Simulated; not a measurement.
# C₇H₈: a spread of methods and bases

Aim: run C₇H₈ under a spread of inputs, and see what each costs and gives.

Program: an electronic-structure code, Gaussian basis. Level of theory: the settings change from run to run. These are calculated values, not measurements.

**1. The geometry**

The structure was relaxed beforehand with PBE0-D4 in a triple-zeta def2 set.

SMILES `C1=CC2(C=C1)CC2`, 15 atoms, charge 0, spin multiplicity 1.

Atoms are counted from 1 here; the program's logs count them from 0.

Bond lengths: C1–C2 1.346 Å, C1–C5 1.457 Å, C1–H8 1.082 Å, C2–C3 1.469 Å, C2–H9 1.082 Å, C3–C4 1.469 Å, C3–C6 1.522 Å, C3–C7 1.522 Å, C4–C5 1.346 Å, C4–H10 1.082 Å, C5–H11 1.082 Å, C6–C7 1.476 Å, C6–H12 1.082 Å, C6–H13 1.082 Å, C7–H14 1.082 Å, C7–H15 1.082 Å. Angles: C2–C1–C5 109.0°, C2–C1–H8 126.1°, C5–C1–H8 124.8°, C1–C2–C3 108.3°, C1–C2–H9 127.4°, C3–C2–H9 124.3°, C2–C3–C4 105.3°, C2–C3–C6 122.0°, C2–C3–C7 122.0°, C4–C3–C6 122.0°, C4–C3–C7 122.0°, C6–C3–C7 58.0°, C3–C4–C5 108.3°, C3–C4–H10 124.3°, C5–C4–H10 127.4°, C1–C5–C4 109.0°, C1–C5–H11 124.8°, C4–C5–H11 126.1° and more.

**2. revPBE0/pcseg-2**

This run has density fitting with def2-universal-jkfit.

Input file in.yaml:

```yaml
crystal:
  periodic: [false, false, false]
  atoms:
    - {symbol: C, position_ang: [-0.374058, -1.973951, 0.142546]}
    - {symbol: C, position_ang: [-0.442851, -0.858125, 0.892948]}
    - {symbol: C, position_ang: [0.018637, 0.274220, 0.078989]}
    - {symbol: C, position_ang: [0.364048, -0.302253, -1.227178]}
    - {symbol: C, position_ang: [0.129258, -1.627222, -1.179900]}
    - {symbol: C, position_ang: [0.796121, 1.436557, 0.679644]}
    - {symbol: C, position_ang: [-0.585347, 1.664684, 0.213686]}
    - {symbol: H, position_ang: [-0.645441, -2.972567, 0.458107]}
    - {symbol: H, position_ang: [-0.775251, -0.775597, 1.918943]}
    - {symbol: H, position_ang: [0.740975, 0.268901, -2.064838]}
    - {symbol: H, position_ang: [0.284788, -2.331726, -1.986093]}
    - {symbol: H, position_ang: [1.615664, 1.821937, 0.087203]}
    - {symbol: H, position_ang: [0.985064, 1.387515, 1.744092]}
    - {symbol: H, position_ang: [-1.371090, 1.776600, 0.949376]}
    - {symbol: H, position_ang: [-0.740497, 2.211026, -0.707507]}
basis:
  gaussian: {orbitals: pcseg-2, fitting: {mean_field: def2-universal-jkfit}}
hamiltonian: {xc: {name: revPBE0}}
output: {forces: true}
```

On the command line:

```bash
dft run in.yaml --threads 2 --pin off --events-out ev --progress --plain --max-ram 32768MiB --backend cuda --devices 0, --max-vram 18GiB
```

The log of the run, shortened:

```text
Functional definition: revPBE0
  name "revPBE0"
  cite "Zhang & Yang, Phys. Rev. Lett. 80, 890 (1998) doi:10.1103/PhysRevLett.80.890"
  cite "Adamo & Barone, J. Chem. Phys. 110, 6158 (1999) doi:10.1063/1.478522"
  cite "Perdew, Burke & Ernzerhof, Phys. Rev. Lett. 77, 3865 (1996) doi:10.1103/PhysRevLett.77.3865"
[...]
669 factors; integrals over basis functions are off by at most 1.0e0 eV
[...]
mean field -7387.18395536 eV, -271.4740031462 hartree, gradient 2.4e-5 eV, S^2 0.000000; 0 other end points of the search recorded, 0 dependent functions left out
[...]
reference -7387.18400963 eV, -271.4740051408 hartree; 25, 25 occupied and 297, 297 virtual orbitals, 669 factors
Total energy: -7387.18400963 eV, -271.4740051408 hartree
Atom 0 at    -0.374058    -1.973951     0.142546 Å, force    -0.049310    -0.194203     0.051192 eV/Å
Atom 1 at    -0.442851    -0.858125     0.892948 Å, force    -0.064777    -0.005439     0.188161 eV/Å
Atom 2 at     0.018637     0.274220     0.078989 Å, force    -0.000031    -0.007157    -0.001865 eV/Å
Atom 3 at     0.364048    -0.302253    -1.227178 Å, force     0.069723     0.087085    -0.164875 eV/Å
Atom 4 at     0.129258    -1.627222    -1.179900 Å, force     0.026397    -0.141938    -0.148074 eV/Å
Atom 5 at     0.796121     1.436557     0.679644 Å, force     0.182827     0.094010     0.094265 eV/Å
Atom 6 at    -0.585347     1.664684     0.213686 Å, force    -0.166071     0.151383    -0.023540 eV/Å
Atom 7 at    -0.645441    -2.972567     0.458107 Å, force     0.003347     0.006938    -0.006258 eV/Å
Atom 8 at    -0.775251    -0.775597     1.918943 Å, force     0.003554    -0.007619    -0.014491 eV/Å
Atom 9 at     0.740975     0.268901    -2.064838 Å, force    -0.005188    -0.013586     0.008286 eV/Å
Atom 10 at     0.284788    -2.331726    -1.986093 Å, force    -0.002464     0.002896     0.009191 eV/Å
Atom 11 at     1.615664     1.821937     0.087203 Å, force    -0.006662     0.001992     0.020931 eV/Å
Atom 12 at     0.985064     1.387515     1.744092 Å, force     0.007758     0.011907    -0.016871 eV/Å
Atom 13 at    -1.371090     1.776600     0.949376 Å, force     0.007645     0.011834    -0.016921 eV/Å
Atom 14 at    -0.740497     2.211026    -0.707507 Å, force    -0.006746     0.001897     0.020870 eV/Å
Dipole moment:     0.015530     0.228568     0.065839 e Å
```

It took 4.3 s on 1 × H100 (card shared with other runs) with 2 threads of AMD EPYC 7R13, shared host; peak host memory 0.83 GiB.

Largest force 0.226 eV/Å, dipole 1.14 D.

**3. SVWN5/aug-cc-pVTZ**

Set apart from the defaults: unrestricted orbitals.

in.yaml: that of step 2 with these lines changed.

```diff
@@ -19,4 +19,5 @@
 basis:
-  gaussian: {orbitals: pcseg-2, fitting: {mean_field: def2-universal-jkfit}}
-hamiltonian: {xc: {name: revPBE0}}
+  gaussian: {orbitals: aug-cc-pVTZ}
+magnetization: {spin_polarized: true, initial_magnetization: 0}
+hamiltonian: {xc: {name: SVWN5}}
 output: {forces: true}
```

Launched as before.

The log of the run, shortened:

```text
Functional definition: SVWN5
  name "SVWN5"
  cite "Dirac, Proc. Camb. Phil. Soc. 26, 376 (1930) doi:10.1017/S0305004100016108"
  cite "Slater, Phys. Rev. 81, 385 (1951) doi:10.1103/PhysRev.81.385"
  cite "Vosko, Wilk & Nusair, Can. J. Phys. 58, 1200 (1980) doi:10.1139/p80-159"
[...]
1891 factors; their error is unknown
[...]
mean field -7321.98267382 eV, -269.0779002448 hartree, gradient 2.3e-5 eV, S^2 0.000000; 0 other end points of the search recorded, 0 dependent functions left out
[...]
reference -7321.98275105 eV, -269.0779030828 hartree; 25, 25 occupied and 481, 481 virtual orbitals, 1891 factors
Total energy: -7321.98275105 eV, -269.0779030828 hartree
Atom 0 at    -0.374058    -1.973951     0.142546 Å, force     0.180045     0.228588    -0.421738 eV/Å
Atom 1 at    -0.442851    -0.858125     0.892948 Å, force     0.163589     0.315191    -0.331940 eV/Å
[...]
Atom 5 at     0.796121     1.436557     0.679644 Å, force    -0.450298    -0.097825    -0.196998 eV/Å
Atom 6 at    -0.585347     1.664684     0.213686 Å, force     0.427214    -0.242969     0.098863 eV/Å
Atom 7 at    -0.645441    -2.972567     0.458107 Å, force    -0.081393    -0.297583     0.095828 eV/Å
Atom 8 at    -0.775251    -0.775597     1.918943 Å, force    -0.100364     0.043739     0.318791 eV/Å
Atom 9 at     0.740975     0.268901    -2.064838 Å, force     0.116310     0.193048    -0.250663 eV/Å
Atom 10 at     0.284788    -2.331726    -1.986093 Å, force     0.047123    -0.209079    -0.241694 eV/Å
Atom 11 at     1.615664     1.821937     0.087203 Å, force     0.227625     0.089813    -0.195264 eV/Å
Atom 12 at     0.985064     1.387515     1.744092 Å, force     0.036071    -0.042165     0.308117 eV/Å
Atom 13 at    -1.371090     1.776600     0.949376 Å, force    -0.221458     0.000281     0.221238 eV/Å
Atom 14 at    -0.740497     2.211026    -0.707507 Å, force    -0.029884     0.132240    -0.282143 eV/Å
Dipole moment:     0.016518     0.243093     0.070023 e Å
```

Run time: 7 s. Hardware: 1 × H100 (card shared with other runs) with 2 threads of AMD EPYC 7R13, shared host; peak host memory 1.1 GiB.

Largest force 0.512 eV/Å, dipole 1.22 D, ⟨S²⟩ 0.000.

**4. r2SCAN50/cc-pVTZ-DK**

Options: unrestricted orbitals, D3(BJ) with three-body dispersion, high accuracy.

in.yaml: that of step 3 with these lines changed.

```diff
@@ -19,5 +19,5 @@
 basis:
-  gaussian: {orbitals: aug-cc-pVTZ}
+  gaussian: {orbitals: cc-pVTZ-DK}
 magnetization: {spin_polarized: true, initial_magnetization: 0}
-hamiltonian: {xc: {name: SVWN5}}
-output: {forces: true}
+hamiltonian: {xc: {name: r2SCAN50}, dispersion: d3bjatm}
+accuracy: high
```

The command is unchanged.

The log of the run, shortened:

```text
Functional definition: r2SCAN50
  name "r2SCAN50"
  cite "Bursch, Neugebauer, Ehlert & Grimme, J. Chem. Phys. 156, 134105 (2022) doi:10.1063/5.0086040"
  cite "Furness, Kaplan, Ning, Perdew & Sun, J. Phys. Chem. Lett. 11, 8208 (2020) doi:10.1021/acs.jpclett.0c02405"
  cite "Furness, Kaplan, Ning, Perdew & Sun, J. Phys. Chem. Lett. 11, 9248 (2020) doi:10.1021/acs.jpclett.0c03077"
  parent r2scan
[...]
5810 factors; integrals over basis functions are off by at most 2.4e-8 eV
[...]
mean field -7387.25123235 eV, -271.4764755300 hartree, gradient 7.0e-8 eV, S^2 0.000000; 1 other end points of the search recorded, 0 dependent functions left out
reference -7387.25123389 eV, -271.4764755866 hartree; 25, 25 occupied and 297, 297 virtual orbitals, 5810 factors
Total energy: -7387.38377016 eV, -271.4813462050 hartree
Relativity: scalar
```

Wall time 18 s (1 × H100 (card shared with other runs) with 2 threads of AMD EPYC 7R13, shared host); peak host memory 1.6 GiB.

⟨S²⟩ 0.000.

**5. CAM-B3LYP/def2-SVPD**

This run has atoms shaken by 0.08 Å, D3(BJ) dispersion.

Input file in.yaml:

```yaml
crystal:
  periodic: [false, false, false]
  atoms:
    - {symbol: C, position_ang: [-0.533449, -2.010380, 0.246655]}
    - {symbol: C, position_ang: [-0.497681, -0.789734, 0.794566]}
    - {symbol: C, position_ang: [0.013394, 0.203221, 0.100727]}
    - {symbol: C, position_ang: [0.349540, -0.278645, -1.206026]}
    - {symbol: C, position_ang: [0.064216, -1.658665, -1.030842]}
    - {symbol: C, position_ang: [0.835895, 1.406351, 0.767401]}
    - {symbol: C, position_ang: [-0.698100, 1.751990, 0.111822]}
    - {symbol: H, position_ang: [-0.735362, -3.017367, 0.455129]}
    - {symbol: H, position_ang: [-0.725686, -0.748580, 1.924400]}
    - {symbol: H, position_ang: [0.787827, 0.357707, -1.933052]}
    - {symbol: H, position_ang: [0.237635, -2.263119, -1.831672]}
    - {symbol: H, position_ang: [1.611796, 1.713142, -0.012794]}
    - {symbol: H, position_ang: [0.928142, 1.488067, 1.733960]}
    - {symbol: H, position_ang: [-1.277094, 1.596648, 0.838731]}
    - {symbol: H, position_ang: [-0.802557, 2.208452, -0.626258]}
basis:
  gaussian: {orbitals: def2-SVPD}
hamiltonian: {xc: {name: CAM-B3LYP}, dispersion: d3bj}
```

On the command line:

```bash
dft run in.yaml --threads 2 --pin off --events-out ev --progress --plain --max-ram 32768MiB --backend cpu
```

The log of the run, shortened:

```text
Functional definition: CAM-B3LYP
  name "CAM-B3LYP"
  cite "Yanai, Tew & Handy, Chem. Phys. Lett. 393, 51 (2004) doi:10.1016/j.cplett.2004.06.011"
  cite "Iikura, Tsuneda, Yanai & Hirao, J. Chem. Phys. 115, 3540 (2001) doi:10.1063/1.1383587"
  cite "Becke, Phys. Rev. A 38, 3098 (1988) doi:10.1103/PhysRevA.38.3098"
  cite "Lee, Yang & Parr, Phys. Rev. B 37, 785 (1988) doi:10.1103/PhysRevB.37.785"
  cite "Vosko, Wilk & Nusair, Can. J. Phys. 58, 1200 (1980) doi:10.1139/p80-159"
[...]
  # Exact exchange under (alpha + beta erf(omega r))/r, Becke's under what is left of 1/r.
[...]
1695 factors; their error is unknown
651 factors; integrals over basis functions are off by at most 5.9e-6 eV
[...]
mean field -7373.36285069 eV, -270.9660869180 hartree, gradient 3.3e-5 eV, S^2 0.000000; 0 other end points of the search recorded, 0 dependent functions left out
reference -7373.36299872 eV, -270.9660923581 hartree; 25, 25 occupied and 179, 179 virtual orbitals, 1695 factors
Total energy: -7373.64318784 eV, -270.9763891182 hartree
```

It took 7 s on 2 threads of AMD EPYC 7R13, shared host; peak memory 0.54 GiB.

**6. r2SCANh/STO-3G**

This run has charge +1, multiplicity 2, a grid of angular degree 11.

Input file in.yaml:

```yaml
crystal:
  periodic: [false, false, false]
  atoms:
    - {symbol: C, position_ang: [-0.374058, -1.973951, 0.142546]}
    - {symbol: C, position_ang: [-0.442851, -0.858125, 0.892948]}
    - {symbol: C, position_ang: [0.018637, 0.274220, 0.078989]}
    - {symbol: C, position_ang: [0.364048, -0.302253, -1.227178]}
    - {symbol: C, position_ang: [0.129258, -1.627222, -1.179900]}
    - {symbol: C, position_ang: [0.796121, 1.436557, 0.679644]}
    - {symbol: C, position_ang: [-0.585347, 1.664684, 0.213686]}
    - {symbol: H, position_ang: [-0.645441, -2.972567, 0.458107]}
    - {symbol: H, position_ang: [-0.775251, -0.775597, 1.918943]}
    - {symbol: H, position_ang: [0.740975, 0.268901, -2.064838]}
    - {symbol: H, position_ang: [0.284788, -2.331726, -1.986093]}
    - {symbol: H, position_ang: [1.615664, 1.821937, 0.087203]}
    - {symbol: H, position_ang: [0.985064, 1.387515, 1.744092]}
    - {symbol: H, position_ang: [-1.371090, 1.776600, 0.949376]}
    - {symbol: H, position_ang: [-0.740497, 2.211026, -0.707507]}
basis:
  gaussian: {orbitals: STO-3G, final_grid: {core_spheres: 5, valence_spheres: 4, degree: 11}}
total_charge: 1
magnetization: {spin_polarized: true, initial_magnetization: 1}
hamiltonian: {xc: {name: r2SCANh}}
```

Same command.

The log of the run, shortened:

```text
Functional definition: r2SCANh
  name "r2SCANh"
  cite "Bursch, Neugebauer, Ehlert & Grimme, J. Chem. Phys. 156, 134105 (2022) doi:10.1063/5.0086040"
  cite "Furness, Kaplan, Ning, Perdew & Sun, J. Phys. Chem. Lett. 11, 8208 (2020) doi:10.1021/acs.jpclett.0c02405"
  cite "Furness, Kaplan, Ning, Perdew & Sun, J. Phys. Chem. Lett. 11, 9248 (2020) doi:10.1021/acs.jpclett.0c03077"
  parent r2scan
[...]
602 factors; integrals over basis functions are off by at most 5.4e-5 eV
[...]
mean field -7287.27107327 eV, -267.8022724529 hartree, gradient 7.9e-5 eV, S^2 0.767365; 0 other end points of the search recorded, 0 dependent functions left out
reference -7287.27109014 eV, -267.8022730731 hartree; 25, 24 occupied and 18, 19 virtual orbitals, 602 factors
Total energy: -7287.27109014 eV, -267.8022730731 hartree
```

Run time: 1.5 s. Hardware: 2 threads of AMD EPYC 7R13, shared host.

⟨S²⟩ 0.767.

(Continued in part 2 of 2.)
